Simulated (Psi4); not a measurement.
# SVWN5/6-311+G(d,p) run of PF3 (phosphorus trifluoride)

Aim: the vertical electron affinity of PF3 (phosphorus trifluoride) at SVWN5/6-311+G**, from 2 runs. 

The calculation is run with Psi4 1.11.

4 further runs of the same task are left out: 3 that didn't finish, 1 set aside as unsound or not needed.

**Experimental background.**

NIST CCCBDB quotes, for the gas: dipole moment 1.03 D.

The results are compared with them further down.

## Step 1: The system as given

The species is PF3 (4 atoms), meant as a singlet with charge 0. As SMILES, `FP(F)F`. The coordinates come from a PBE0-D4/def2-TZVP relaxation.

Bond lengths: F1–P2 1.572 Å, P2–F3 1.572 Å, P2–F4 1.572 Å. Angles: F1–P2–F3 97.6°, F1–P2–F4 97.6°, F3–P2–F4 97.6°.

## Step 2: Energy and forces at SVWN5/6-311+G(d,p)

File input.in:

```
memory 1600 MB

molecule m {
  0 1
  F      0.834400    -0.663200     0.874500
  P     -0.297500     0.314600     0.392300
  F     -1.061900    -0.696500    -0.536900
  F      0.525000     1.045200    -0.730000
  symmetry c1
  no_reorient
  no_com
}

set {
  basis 6-311+G**
  reference rks
  puream true
  e_convergence 1e-09
  d_convergence 1e-08
  scf_type pk
  dft_radial_points 99
  dft_spherical_points 590
}

energy_value, wavefunction = gradient('scf', dft_functional={"name": "SVWN5", "x_functionals": {"LDA_X": {}}, "c_functionals": {"LDA_C_VWN": {}}}, return_wfn=True)
oeprop(wavefunction, 'DIPOLE', 'MAYER_INDICES', 'LOWDIN_CHARGES')
print_variables()
```

Run with:

```sh
$ psi4 -i input.in -o input.out -n 1
```

input.out:

```text
[...]
  Running in c1 symmetry.
[...]
  Nuclear repulsion =  190.762092500676346
[...]
  Multiplicity = 1
[...]
  Nalpha       = 21
  Nbeta        = 21
[...]
    Number of basis functions: 96
[...]
   @RKS iter   1:  -637.83940158275630   -5.26373e-02   6.74578e-03 ADIIS/DIIS
[...]
   @RKS iter  10:  -637.94390677501110   -9.09495e-13   2.34716e-09 DIIS
[...]
    Orbital Energies [Eh]
    ---------------------
    Doubly Occupied:
       1A    -76.154564     2A    -24.137825     3A    -24.137819
       4A    -24.137804     5A     -6.423244     6A     -4.672955
       7A     -4.672955     8A     -4.664418     9A     -1.196329
      10A     -1.140321    11A     -1.140299    12A     -0.631437
      13A     -0.527464    14A     -0.527457    15A     -0.491828
      16A     -0.451647    17A     -0.451639    18A     -0.412048
      19A     -0.412037    20A     -0.397788    21A     -0.301697
[...]
  @RKS Final Energy:  -637.94390677501110
   => Energetics <=
    Nuclear Repulsion Energy =            190.7620925006763457
    One-Electron Energy =               -1268.2282972715509004
    Two-Electron Energy =                 491.0049824901610691
    DFT Exchange-Correlation Energy =     -51.4826844942976081
    Empirical Dispersion Energy =           0.0000000000000000
    VV10 Nonlocal Energy =                  0.0000000000000000
    Total Energy =                       -637.9439067750111008
[...]
  -Total Gradient:
     Atom            X                  Y                   Z
    ------   -----------------  -----------------  -----------------
       1       -0.013743591017     0.011895874999    -0.005411970901
       2        0.014965417500    -0.015778307856    -0.019677702394
       3        0.008831572268     0.012295235280     0.011356464895
       4       -0.010080669602    -0.008473852736     0.013740876545
[...]
 Multipole Moments:
 ------------------------------------------------------------------------------------
     Multipole            Electronic (a.u.)      Nuclear  (a.u.)        Total (a.u.)
 ------------------------------------------------------------------------------------
 L = 1.  Multiply by 2.5417464519 to convert [e a0] to [Debye]
 Dipole X            :          3.1252416           -3.3731611           -0.2479195
 Dipole Y            :         -3.3064359            3.5687478            0.2623119
 Dipole Z            :         -4.1191879            4.4463366            0.3271487
 Magnitude           :                                                    0.4871323
[...]
```

Run time: 17 s. Hardware: 1 thread of Intel Xeon Platinum 8259CL at 2.50GHz (Skylake/Cascade Lake), shared host; peak memory 0.5 GiB.

## Step 3: The doublet anion: the energy at USVWN5/6-311+G(d,p)

File f3p.xyz:

```xyz
4
F3P
F      0.834400    -0.663200     0.874500
P     -0.297500     0.314600     0.392300
F     -1.061900    -0.696500    -0.536900
F      0.525000     1.045200    -0.730000
```

File run.py:

```python
import psi4

psi4.set_memory(1600000000)
psi4.set_num_threads(1)
psi4.set_output_file('psi4.out', False)

with open('f3p.xyz') as f:
    atoms = ''.join(f.readlines()[2:])
molecule = psi4.geometry('-1 2\n' + atoms + 'symmetry c1\nno_reorient\nno_com')

psi4.set_options({
    'basis': '6-311+G**',
    'reference': 'uks',
    'puream': True,
    'e_convergence': 1e-09,
    'd_convergence': 1e-08,
    'scf_type': 'pk',
    'dft_radial_points': 99,
    'dft_spherical_points': 590,
    'maxiter': 100,
})

E = psi4.energy('scf', dft_functional={"name": "SVWN5", "x_functionals": {"LDA_X": {}}, "c_functionals": {"LDA_C_VWN": {}}}, molecule=molecule)
print('E =', round(E, 9))
```

Run with:

```sh
$ python run.py
```

psi4.out:

```text
[...]
  Running in c1 symmetry.
[...]
  Nuclear repulsion =  190.762092500676346
[...]
  Multiplicity = 2
[...]
  Nalpha       = 22
  Nbeta        = 21
[...]
    Number of basis functions: 96
[...]
   @UKS iter   1:  -637.70003651230206    8.67278e-02   7.97621e-03 DIIS/ADIIS
[...]
   @UKS iter  47:  -637.91127171034896   -1.23691e-10   5.91772e-09 DIIS
[...]
   @S^2 Observed:                7.503186673E-01
[...]
    Orbital Energies [Eh]
    ---------------------
    Alpha Occupied:
       1A    -75.945070     2A    -23.946757     3A    -23.943428
       4A    -23.943407     5A     -6.214096     6A     -4.464409
       7A     -4.462321     8A     -4.456005     9A     -1.004659
      10A     -0.950752    11A     -0.948149    12A     -0.441563
      13A     -0.340149    14A     -0.338045    15A     -0.302235
      16A     -0.264176    17A     -0.263766    18A     -0.226208
      19A     -0.223238    20A     -0.209831    21A     -0.104943
      22A      0.104294
    Alpha Virtual:
      23A      0.111948    24A      0.122696    25A      0.136685
[...]
  @UKS Final Energy:  -637.91127171034896
   => Energetics <=
    Nuclear Repulsion Energy =            190.7620925006763457
    One-Electron Energy =               -1276.3740135036932770
    Two-Electron Energy =                 499.3556456457832837
    DFT Exchange-Correlation Energy =     -51.6549963531152727
    Empirical Dispersion Energy =           0.0000000000000000
    VV10 Nonlocal Energy =                  0.0000000000000000
    Total Energy =                       -637.9112717103489558
[...]
 Multipole Moments:
 ------------------------------------------------------------------------------------
     Multipole            Electronic (a.u.)      Nuclear  (a.u.)        Total (a.u.)
 ------------------------------------------------------------------------------------
 L = 1.  Multiply by 2.5417464519 to convert [e a0] to [Debye]
 Dipole X            :          3.8652993           -3.3731611            0.4921382
 Dipole Y            :         -4.1188699            3.5687478           -0.5501221
 Dipole Z            :         -5.3522325            4.4463366           -0.9058959
 Magnitude           :                                                    1.1685383
[...]
```

The script printed:

```text
E = -637.91127171
```

Wall time 40 s (1 thread of Intel Xeon Platinum 8259CL at 2.50GHz (Skylake/Cascade Lake), shared host); peak memory 0.51 GiB.

## Step 4: Summary of results

At SVWN5/6-311+G**:

```
                                         quantity          value
                        singlet PF3: total energy  -637.94391 Eh
                       singlet PF3: dipole moment         1.24 D
                         singlet PF3: HOMO energy       -8.21 eV
                         singlet PF3: LUMO energy       -1.67 eV
                       singlet PF3: HOMO–LUMO gap        6.54 eV
            singlet PF3: largest force on an atom     1.508 eV/Å
                      doublet anion: total energy  -637.91127 Eh
doublet anion: HOMO energy (highest over α and β)        2.84 eV
 doublet anion: LUMO energy (lowest over α and β)        3.05 eV
                              doublet anion: ⟨S²⟩          0.750
vertical electron affinity (to the doublet anion)      -0.888 eV
```

The anion lies 0.89 eV (20.5 kcal/mol) above the neutral: the electron isn't bound at this level, and such a value depends on the basis. The largest force (singlet PF3) is 1.51 eV/Å: the shape isn't a stationary point for this species at this level. At SVWN5/6-311+G**: The measured dipole moment is 1.03 D (NIST CCCBDB); the computed value is 0.21 D (20 %) too high. The HOMO (doublet anion) lies at positive energy, 2.84 eV, as semi-local functionals often give for anions; only total energies tell whether the electron is bound.
